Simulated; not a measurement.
# Mg₂ (triplet): the correlation ladder at distance Mg1–Mg2 = 2.524 Å, aug-cc-pVTZ

How much of the correlation energy of Mg₂ (triplet) does each wave-function method recover here?

Method: aug-cc-pVTZ, core rule «outside noble gas», up to 10 orbitals frozen; program: unnamed code, Gaussian basis.

Plan: UHF; CCSD(T) on ROHF; CCSD(T) on UHF; BCCD(T) on ROHF; CCSDT(Q) on ROHF; CCSDT(Q) on UHF; CASSCF and NEVPT2, 4 electrons in 8 orbitals; Full CI.

25 further runs of the same task are left out: 5 for a known fault of the program, 16 that didn't finish, 4 set aside as unsound or not needed.

## Step 1: The geometry

The geometry derives from a PBE0/def2-TZVP stationary point (not a proven minimum). One bond is set to the value named and the two fragments are kept rigid.

2 atoms, charge 0, spin multiplicity 3.

Atoms are counted from 1 here; the program's logs count them from 0.

Bond lengths: Mg1–Mg2 2.524 Å.

Geometry (Å):

```xyz
2

Mg    0.0000    0.0000    0.0000
Mg    0.0000    0.0000    2.5240
```

In the tables R marks a restricted open-shell determinant and U an unrestricted one; 'valence' is the active space of 4 electrons in 8 orbitals; energies count from the table's Hartree-Fock row.

## Step 2: UHF

in.yaml

```yaml
crystal:
  periodic: [false, false, false]
  atoms:
    - {symbol: Mg, position_ang: [0.000000, 0.000000, 0.000000]}
    - {symbol: Mg, position_ang: [0.000000, 0.000000, 2.524000]}
basis:
  gaussian: {orbitals: aug-cc-pVTZ}
magnetization: {spin_polarized: true, initial_magnetization: 2}
hamiltonian: {xc: hf}
output: {orbitals: {seedname: orbitals}}
```

Started as:

```console
dft run in.yaml --threads 1 --pin off --events-out ev --progress --plain --max-ram 2393MiB
```

The log of the run:

```text
Functional definition: HF
  name "HF"
  cite "Fock, Z. Phys. 61, 126 (1930) doi:10.1007/BF01340294"
  parent pbe
  exchange = exact_x
  correlation = 0
886 factors; their error is unknown
mean field evaluation 1: about -10860.9007 eV, gradient 3.4e0 eV
mean field evaluation 2: about -10861.2589 eV, gradient 1.9e0 eV
mean field evaluation 4: about -10861.4292 eV, gradient 5.3e-1 eV
mean field evaluation 8: about -10862.0229 eV, gradient 6.2e-1 eV
mean field evaluation 16: about -10862.0325 eV, gradient 2.8e-1 eV
mean field evaluation 32: about -10861.4487 eV, gradient 9.3e-3 eV
mean field evaluation 64: about -10862.0297 eV, gradient 7.2e-2 eV
mean field evaluation 96: about -10860.8671 eV, gradient 4.3e0 eV
mean field evaluation 128: about -10862.0236 eV, gradient 6.3e-2 eV
mean field evaluation 160: about -10862.0235 eV, gradient 3.6e-2 eV
mean field -10862.04393088 eV, -399.1727519022 hartree, gradient 4.0e-6 eV, S^2 2.148481; 7 other end points of the search recorded, 0 dependent functions left out
reference -10862.04393088 eV, -399.1727519022 hartree; 13, 11 occupied and 87, 89 virtual orbitals, 886 factors
Total energy: -10862.04393088 eV, -399.1727519022 hartree
```

It took 7.5 s on 1 thread of Arm Neoverse V1, shared host.

From the report: ⟨S²⟩ of the determinant 2.148 (pure triplet: 2.00).

## Step 3: CCSD(T) on ROHF

in.yaml

```yaml
crystal:
  periodic: [false, false, false]
  atoms:
    - {symbol: Mg, position_ang: [0.000000, 0.000000, 0.000000]}
    - {symbol: Mg, position_ang: [0.000000, 0.000000, 2.524000]}
basis:
  gaussian: {orbitals: aug-cc-pVTZ}
magnetization: {spin_polarized: false, initial_magnetization: 2}
correlation: {method: ccsd_t, electrons: outside_noble_gas}
```

Same command.

The log of the run, cut to the lines that bear on the results:

```text
Functional definition: HF
  name "HF"
  cite "Fock, Z. Phys. 61, 126 (1930) doi:10.1007/BF01340294"
  parent pbe
[...]
574 factors; integrals over basis functions are off by at most 6.5e-4 eV
[...]
mean field -10861.81399653 eV, -399.1643019703 hartree, gradient 3.0e-6 eV, S^2 2.000000; 23 other end points of the search recorded, 0 dependent functions left out
[...]
determinant -10861.81399653 eV, -399.1643019703 hartree, with singles and doubles -10863.32208621 eV, -399.2197232440 hartree
determinant -10861.81268194 eV, -399.1642536603 hartree, with singles and doubles -10863.25855417 eV, -399.2173884845 hartree
determinant -10861.75799206 eV, -399.1622438442 hartree, with singles and doubles -10863.61161039 eV, -399.2303630615 hartree
determinant -10859.99707834 eV, -399.0975314585 hartree, with singles and doubles -10861.89871675 eV, -399.1674153810 hartree
[...]
determinant -10859.00909889 eV, -399.0612238836 hartree, with singles and doubles -10861.36080879 eV, -399.1476476281 hartree
determinant -10861.81399653 eV, -399.1643019703 hartree, with singles and doubles -10863.20227447 eV, -399.2153202439 hartree
determinant -10861.81268194 eV, -399.1642536603 hartree, with singles and doubles -10863.20574283 eV, -399.2154477037 hartree
determinant -10861.75799206 eV, -399.1622438442 hartree, with singles and doubles -10863.53480186 eV, -399.2275403999 hartree
[...]
10 core orbitals not correlated: weight in the atoms' cores, before any rotation towards them, 1.000 or more for the frozen orbitals, at most 0.000 for the correlated occupied ones
reference -10861.75799206 eV, -399.1622438442 hartree; 3, 1 occupied and 87, 89 virtual orbitals, 574 factors
second order -1.34323831 eV of doubles, -0.08219632 eV of singles
cycle   1  -1.77680914 eV  change    6.6e-7 eV  update   2.9e-6
perturbative correction -0.09764775 eV, -0.0035884887 hartree
Total energy: -10863.63244895 eV, -399.2311288644 hartree
```

Run time: 51 s. Hardware: 1 thread of Arm Neoverse V1, shared host; peak memory 0.49 GiB.

From the report: correlation -1.8745 eV; T1 0.039; largest double amplitude 0.08.

## Step 4: CCSD(T) on UHF

Changes to in.yaml since step 3:

```diff
@@ -7,3 +7,3 @@
   gaussian: {orbitals: aug-cc-pVTZ}
-magnetization: {spin_polarized: false, initial_magnetization: 2}
+magnetization: {spin_polarized: true, initial_magnetization: 2}
 correlation: {method: ccsd_t, electrons: outside_noble_gas}
```

Same command.

The log of the run, cut to the lines that bear on the results:

```text
Functional definition: HF
  name "HF"
  cite "Fock, Z. Phys. 61, 126 (1930) doi:10.1007/BF01340294"
  parent pbe
[...]
574 factors; integrals over basis functions are off by at most 6.5e-4 eV
[...]
mean field -10862.04443302 eV, -399.1727703552 hartree, gradient 5.9e-6 eV, S^2 2.148480; 21 other end points of the search recorded, 0 dependent functions left out
determinant -10862.04443302 eV, -399.1727703552 hartree, with singles and doubles -10863.54014563 eV, -399.2277367801 hartree
determinant -10862.02406010 eV, -399.1720216643 hartree, with singles and doubles -10863.59557676 eV, -399.2297738363 hartree
determinant -10861.84322523 eV, -399.1653761053 hartree, with singles and doubles -10863.26285772 eV, -399.2175466372 hartree
determinant -10860.06720828 eV, -399.1001086865 hartree, with singles and doubles -10861.89675700 eV, -399.1673433616 hartree
[...]
determinant -10859.38301208 eV, -399.0749649398 hartree, with singles and doubles -10861.43542671 eV, -399.1503897863 hartree
determinant -10862.04443302 eV, -399.1727703552 hartree, with singles and doubles -10863.54119775 eV, -399.2277754447 hartree
determinant -10862.02406010 eV, -399.1720216643 hartree, with singles and doubles -10863.54596005 eV, -399.2279504561 hartree
determinant -10861.84322523 eV, -399.1653761053 hartree, with singles and doubles -10863.20845393 eV, -399.2155473347 hartree
10 core orbitals not correlated: weight in the atoms' cores, before any rotation towards them, 1.000 or more for the frozen orbitals, at most 0.000 for the correlated occupied ones
reference -10862.02406010 eV, -399.1720216643 hartree; 3, 1 occupied and 87, 89 virtual orbitals, 574 factors
second order -1.05942775 eV of doubles, -0.00000000 eV of singles
cycle   1  -1.52189882 eV  change    1.1e-6 eV  update   1.8e-6
perturbative correction -0.08225520 eV, -0.0030228227 hartree
Total energy: -10863.62821412 eV, -399.2309732371 hartree
```

Run time: 47 s. Hardware: 1 thread of Arm Neoverse V1, shared host; peak memory 0.49 GiB.

From the report: ⟨S²⟩ of the determinant 2.140 (pure triplet: 2.00); correlation -1.6042 eV; T1 0.052; largest double amplitude 0.06.

## Step 5: BCCD(T) on ROHF

in.yaml

```yaml
crystal:
  periodic: [false, false, false]
  atoms:
    - {symbol: Mg, position_ang: [0.000000, 0.000000, 0.000000]}
    - {symbol: Mg, position_ang: [0.000000, 0.000000, 2.524000]}
basis:
  gaussian: {orbitals: aug-cc-pVTZ}
magnetization: {spin_polarized: false, initial_magnetization: 2}
correlation: {method: bccd_t, electrons: outside_noble_gas}
```

The command is unchanged.

The log of the run, cut to the lines that bear on the results:

```text
Functional definition: HF
  name "HF"
  cite "Fock, Z. Phys. 61, 126 (1930) doi:10.1007/BF01340294"
  parent pbe
[...]
574 factors; integrals over basis functions are off by at most 6.5e-4 eV
[...]
mean field -10861.81399653 eV, -399.1643019703 hartree, gradient 3.0e-6 eV, S^2 2.000000; 23 other end points of the search recorded, 0 dependent functions left out
[...]
determinant -10861.81399653 eV, -399.1643019703 hartree, with singles and doubles -10863.32208621 eV, -399.2197232440 hartree
determinant -10861.81268194 eV, -399.1642536603 hartree, with singles and doubles -10863.25855417 eV, -399.2173884845 hartree
determinant -10861.75799206 eV, -399.1622438442 hartree, with singles and doubles -10863.61161039 eV, -399.2303630615 hartree
determinant -10859.99707834 eV, -399.0975314585 hartree, with singles and doubles -10861.89871675 eV, -399.1674153810 hartree
[...]
determinant -10861.81399653 eV, -399.1643019703 hartree, with singles and doubles -10863.20227447 eV, -399.2153202439 hartree
determinant -10861.81268194 eV, -399.1642536603 hartree, with singles and doubles -10863.20574283 eV, -399.2154477037 hartree
determinant -10861.75799206 eV, -399.1622438442 hartree, with singles and doubles -10863.53480186 eV, -399.2275403999 hartree
[...]
10 core orbitals not correlated: weight in the atoms' cores, before any rotation towards them, 1.000 or more for the frozen orbitals, at most 0.000 for the correlated occupied ones
reference -10861.75799206 eV, -399.1622438442 hartree; 3, 1 occupied and 87, 89 virtual orbitals, 574 factors
second order -1.34323831 eV of doubles, -0.08219632 eV of singles
cycle   1  -1.78427108 eV  change   -7.5e-3 eV  update   5.3e-3
[...]
cycle  10  -1.78190699 eV  change   -5.2e-8 eV  update   2.1e-6
perturbative correction -0.09029612 eV, -0.0033183211 hartree
Total energy: -10863.63019517 eV, -399.2310460394 hartree
```

Run time: 49 s. Hardware: 1 thread of Arm Neoverse V1, shared host; peak memory 0.5 GiB.

From the report: correlation -1.8722 eV; largest double amplitude 0.07.

## Step 6: CCSDT(Q) on ROHF

Changes to in.yaml since step 5:

```diff
@@ -8,2 +8,2 @@
 magnetization: {spin_polarized: false, initial_magnetization: 2}
-correlation: {method: bccd_t, electrons: outside_noble_gas}
+correlation: {method: ccsdt_q, electrons: outside_noble_gas}
```

The command is unchanged.

The log of the run, cut to the lines that bear on the results:

```text
Functional definition: HF
  name "HF"
  cite "Fock, Z. Phys. 61, 126 (1930) doi:10.1007/BF01340294"
  parent pbe
[...]
1030 factors; integrals over basis functions are off by at most 1.8e-7 eV
[...]
mean field -10861.81400665 eV, -399.1643023422 hartree, gradient 4.8e-7 eV, S^2 2.000000; 23 other end points of the search recorded, 0 dependent functions left out
[...]
determinant -10861.81400665 eV, -399.1643023422 hartree, with singles and doubles -10863.32208255 eV, -399.2197231096 hartree
determinant -10861.81269257 eV, -399.1642540510 hartree, with singles and doubles -10863.25856568 eV, -399.2173889077 hartree
determinant -10861.75799937 eV, -399.1622441127 hartree, with singles and doubles -10863.61161997 eV, -399.2303634136 hartree
determinant -10859.99708913 eV, -399.0975318550 hartree, with singles and doubles -10861.89871084 eV, -399.1674151638 hartree
[...]
determinant -10861.81400665 eV, -399.1643023422 hartree, with singles and doubles -10863.20228311 eV, -399.2153205612 hartree
determinant -10861.81269257 eV, -399.1642540510 hartree, with singles and doubles -10863.20575048 eV, -399.2154479848 hartree
determinant -10861.75799937 eV, -399.1622441127 hartree, with singles and doubles -10863.53480851 eV, -399.2275406444 hartree
[...]
10 core orbitals not correlated: weight in the atoms' cores, before any rotation towards them, 1.000 or more for the frozen orbitals, at most 0.000 for the correlated occupied ones
reference -10861.75799937 eV, -399.1622441127 hartree; 3, 1 occupied and 87, 89 virtual orbitals, 1030 factors
second order -1.34324069 eV of doubles, -0.08219643 eV of singles
cycle   1  -1.64592107 eV  change   -2.2e-1 eV  update   7.6e-2
[...]
cycle  16  -1.90359379 eV  change    3.9e-8 eV  update   3.6e-7
perturbative correction -0.00422775 eV, -0.0001553671 hartree
Total energy: -10863.66582091 eV, -399.2323552612 hartree
```

It took 2.6 min on 1 thread of Arm Neoverse V1, shared host; peak memory 1.2 GiB.

From the report: correlation -1.9078 eV; T1 0.037; largest double amplitude 0.09.

## Step 7: CCSDT(Q) on UHF

Changes to in.yaml since step 6:

```diff
@@ -7,3 +7,3 @@
   gaussian: {orbitals: aug-cc-pVTZ}
-magnetization: {spin_polarized: false, initial_magnetization: 2}
+magnetization: {spin_polarized: true, initial_magnetization: 2}
 correlation: {method: ccsdt_q, electrons: outside_noble_gas}
```

The command is unchanged.

The log of the run, cut to the lines that bear on the results:

```text
Functional definition: HF
  name "HF"
  cite "Fock, Z. Phys. 61, 126 (1930) doi:10.1007/BF01340294"
  parent pbe
[...]
1030 factors; integrals over basis functions are off by at most 1.8e-7 eV
[...]
mean field -10862.04444188 eV, -399.1727706810 hartree, gradient 8.6e-6 eV, S^2 2.148481; 21 other end points of the search recorded, 0 dependent functions left out
determinant -10862.04444188 eV, -399.1727706810 hartree, with singles and doubles -10863.54015438 eV, -399.2277371017 hartree
determinant -10862.02406803 eV, -399.1720219559 hartree, with singles and doubles -10863.59558622 eV, -399.2297741841 hartree
determinant -10861.84323584 eV, -399.1653764952 hartree, with singles and doubles -10863.26286949 eV, -399.2175470698 hartree
determinant -10860.06721917 eV, -399.1001090864 hartree, with singles and doubles -10861.89676881 eV, -399.1673437958 hartree
[...]
determinant -10862.04444188 eV, -399.1727706810 hartree, with singles and doubles -10863.54120460 eV, -399.2277756965 hartree
determinant -10862.02406803 eV, -399.1720219559 hartree, with singles and doubles -10863.54596680 eV, -399.2279507041 hartree
determinant -10861.84323584 eV, -399.1653764952 hartree, with singles and doubles -10863.20846146 eV, -399.2155476116 hartree
10 core orbitals not correlated: weight in the atoms' cores, before any rotation towards them, 1.000 or more for the frozen orbitals, at most 0.000 for the correlated occupied ones
reference -10862.02406803 eV, -399.1720219559 hartree; 3, 1 occupied and 87, 89 virtual orbitals, 1030 factors
second order -1.05942906 eV of doubles, -0.00000000 eV of singles
cycle   1  -1.29685928 eV  change   -2.4e-1 eV  update   8.2e-2
[...]
cycle  17  -1.63869340 eV  change   -1.7e-7 eV  update   3.8e-7
perturbative correction -0.00350393 eV, -0.0001287670 hartree
Total energy: -10863.66626536 eV, -399.2323715944 hartree
```

It took 2.6 min on 1 thread of Arm Neoverse V1, shared host; peak memory 1.2 GiB.

From the report: ⟨S²⟩ of the determinant 2.140 (pure triplet: 2.00); correlation -1.6422 eV; T1 0.056; largest double amplitude 0.07.

## Step 8: CASSCF and NEVPT2, 4 electrons in 8 orbitals

in.yaml

```yaml
crystal:
  periodic: [false, false, false]
  atoms:
    - {symbol: Mg, position_ang: [0.000000, 0.000000, 0.000000]}
    - {symbol: Mg, position_ang: [0.000000, 0.000000, 2.524000]}
basis:
  gaussian: {orbitals: aug-cc-pVTZ}
magnetization: {spin_polarized: false, initial_magnetization: 2}
correlation: {method: sc_nevpt2, electrons: outside_noble_gas, active_space: {window: {electrons: 4, orbitals: 8}, shells: [{species: Mg, l: s, shell: 3}, {species: Mg, l: p, shell: 3}]}}
```

Same command.

The log of the run, cut to the lines that bear on the results:

```text
Functional definition: HF
  name "HF"
  cite "Fock, Z. Phys. 61, 126 (1930) doi:10.1007/BF01340294"
  parent pbe
[...]
1030 factors; integrals over basis functions are off by at most 1.8e-7 eV
[...]
mean field -10861.81400665 eV, -399.1643023422 hartree, gradient 4.8e-7 eV, S^2 2.000000; 15 other end points of the search recorded, 0 dependent functions left out
reference -10861.81400665 eV, -399.1643023422 hartree; 13, 11 occupied and 87, 89 virtual orbitals, 1030 factors
state -10862.95172363 eV, -399.2061126703 hartree
state -10862.95172363 eV, -399.2061126703 hartree; corrected -10863.45814936 eV, -399.2247234728 hartree
Total energy: -10863.45814936 eV, -399.2247234728 hartree
Checks for a lower state left out: starts, orbital_swaps
```

Run time: 13 s. Hardware: 1 thread of Arm Neoverse V1, shared host.

From the report: 96 determinants; active occupations 1.87, 1.00, 0.98, 0.06, 0.04, 0.04, 0.01, 0.01.

## Step 9: Full CI

in.yaml

```yaml
crystal:
  periodic: [false, false, false]
  atoms:
    - {symbol: Mg, position_ang: [0.000000, 0.000000, 0.000000]}
    - {symbol: Mg, position_ang: [0.000000, 0.000000, 2.524000]}
basis:
  gaussian: {orbitals: aug-cc-pVTZ}
magnetization: {spin_polarized: false, initial_magnetization: 2}
correlation: {method: fci, electrons: outside_noble_gas}
```

The command is unchanged.

The log of the run, cut to the lines that bear on the results:

```text
Functional definition: HF
  name "HF"
  cite "Fock, Z. Phys. 61, 126 (1930) doi:10.1007/BF01340294"
  parent pbe
[...]
1030 factors; integrals over basis functions are off by at most 1.8e-7 eV
[...]
mean field -10861.81400665 eV, -399.1643023422 hartree, gradient 4.8e-7 eV, S^2 2.000000; 15 other end points of the search recorded, 0 dependent functions left out
[...]
determinant -10861.81269257 eV, -399.1642540510 hartree, with singles and doubles -10863.25693564 eV, -399.2173290047 hartree
determinant -10861.75799937 eV, -399.1622441127 hartree, with singles and doubles -10863.61287532 eV, -399.2304095469 hartree
determinant -10861.81269257 eV, -399.1642540510 hartree, with singles and doubles -10863.20581149 eV, -399.2154502267 hartree
determinant -10861.75799937 eV, -399.1622441127 hartree, with singles and doubles -10863.53483800 eV, -399.2275417282 hartree
10 core orbitals not correlated: weight in the atoms' cores, before any rotation towards them, 1.000 or more for the frozen orbitals, at most 0.000 for the correlated occupied ones
reference -10861.81269257 eV, -399.1642540510 hartree; 3, 1 occupied and 87, 89 virtual orbitals, 1030 factors
state -10863.66400752 eV, -399.2322886205 hartree
10 core orbitals not correlated: weight in the atoms' cores, before any rotation towards them, 1.000 or more for the frozen orbitals, at most 0.000 for the correlated occupied ones
state -10863.66684248 eV, -399.2323928032 hartree
Total energy: -10863.66684248 eV, -399.2323928032 hartree
```

Run time: 2.6 min. Hardware: 1 thread of Arm Neoverse V1, shared host; peak memory 0.65 GiB.

From the report: 2,004,772 determinants, symmetry B3g.

## Step 10: How many determinants matter

Natural occupations of the FCI state about the gap (report; correlated orbitals 1 to 10): 1.857, 0.976, 0.958, 0.063, 0.041, 0.035, 0.014, 0.012, 0.011, 0.010. The count of effectively unpaired electrons, Σ n²(2 − n)², is 2.09; a single determinant of this spin has 2.

## Step 11: The ladder

The yardstick is full CI for this spin, exact in this basis with these frozen cores. Rows without a time come out of other runs: HF, MP2 and CCSD of CCSD(T), CCSDT of CCSDT(Q), CASSCF and MRCISD of the multireference runs.

Differences are taken before rounding.

```csv
method,energy from the lowest ROHF (meV),from FCI (meV),time
ROHF,0.0,+1852.8,
UHF,-229.9,+1622.9,7.5 s
RMP2,-1369.4,+483.4,
UMP2,-1269.5,+583.4,
RCCSD,-1720.8,+132.0,
UCCSD,-1732.0,+120.9,
RCCSD(T),-1818.5,+34.4,51 s
UCCSD(T),-1814.2,+38.6,47 s
BCCD(T),-1816.2,+36.6,49 s
RCCSDT,-1847.6,+5.2,
UCCSDT,-1848.8,+4.1,
RCCSDT(Q),-1851.8,+1.0,2.6 min
UCCSDT(Q),-1852.3,+0.6,2.6 min
CASSCF valence,-1137.7,+715.1,
NEVPT2 valence,-1644.2,+208.7,13 s
FCI,-1852.8,0,2.6 min
```

Among the levels timed on like hardware and quicker than the yardstick, those that no quicker one beats, quickest first: UHF (7.5 s, +1622.9 meV); NEVPT2 valence (13 s, +208.7 meV); UCCSD(T) (47 s, +38.6 meV); BCCD(T) (49 s, +36.6 meV); RCCSD(T) (51 s, +34.4 meV); UCCSDT(Q) (2.6 min, +0.6 meV).

## Step 12: What came out

| quantity | value |
| --- | --- |
| FCI from the ROHF energy | -1.8528 eV |
| RMP2 from FCI | +483.4 meV |
| UMP2 from FCI | +583.4 meV |
| RCCSD from FCI | +132.0 meV |
| RCCSD(T) from FCI | +34.4 meV |
| UCCSD(T) from FCI | +38.6 meV |
| RCCSDT(Q) from FCI | +1.0 meV |
| UCCSDT(Q) from FCI | +0.6 meV |
| NEVPT2 valence from FCI | +208.7 meV |
| levels within 1 kcal/mol (43 meV) | RCCSD(T), UCCSD(T), BCCD(T), RCCSDT, UCCSDT, RCCSDT(Q), UCCSDT(Q) |
| T1 diagnostic | 0.039 |
| effectively unpaired electrons | 2.09 |

**Reading.** RCCSD(T) lands +34.4 meV from the yardstick (1.9 % of the correlation energy). One determinant dominates. Coupled cluster took another determinant than the lowest Hartree-Fock one. These misses are within one basis, not against nature; the frozen cores of restricted and unrestricted runs differ, which can shift their rows.

Levels on UHF freeze UHF's core orbitals, full CI those of ROHF, so the U rows can settle a little off it for that reason alone.

The ROHF row is the lowest solution found; coupled cluster stands on another one, 0.06 eV higher.

UCCSDT(Q) reaches 0.6 meV from the reference in 2.6 min, where FCI took 2.6 min; the quickest level in the cost chart, UHF, takes 7.5 s and misses by 1622.9 meV.
